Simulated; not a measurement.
With LDA in a plane-wave PAW code, Ru in the hcp (Mg type) structure (P6_3/mmc) relaxes to a = 2.675 Å, c = 4.226 Å. Ru has 12 nearest neighbours from 2.62 Å (anticuboctahedral).

Electronic character: metallic (no gap).

The bulk modulus is 366 GPa. The relaxed-ion elastic constants in GPa are C11 = 659, C12 = 217, C13 = 202, C33 = 740, C44 = 214. The elastic constants imply a Debye temperature near 587 K. The highest mode at Γ lies at 269 cm^-1.

Measured, for comparison: V (Å³/atom) 13.45 [static lattice; 0 K; as given in K. Lejaeghere, V. Van Speybroeck, G. Van Oost et al., Critical reviews in solid state and materials sciences (2013), arXiv:1204.2733] against 13.09; B₀ (GPa) 318 [static lattice; 0 K; as given in Vázquez-Parga, Fernández-Martínez, Viñes, J. Chem. Theory Comput. (2023), doi:10.1021/acs.jctc.3c00612] against 366; C11 (GPa) 563 [temperature not stated; as given in Michael J. Mehl, Dimitrios A. Papaconstantopoulos, Physical review. B, Condensed matter (1996), arXiv:mtrl-th/9602003] against 659. The calculation is for a static lattice.

Symmetry was held in the LDA relaxation. The run is not spin-polarised. As this level gives no gap, shear constants depend on the k-mesh and smearing (Fermi–Dirac, 0.1 eV here). As this level gives no gap, phonon frequencies hold no LO–TO term and depend on the k-mesh and smearing (Fermi–Dirac, 0.1 eV here). Axis ratios of metals converge slowly with the k-mesh, so a and c are less sure than the volume. Scalar-relativistic: spin–orbit coupling is off unless named, which matters more the heavier the elements.

Potentials: the earlier of the program's two PAW sets. The files were generated under PBE; for other functionals the program regenerates the frozen cores, and for LDA and PBEsol the local potential too.
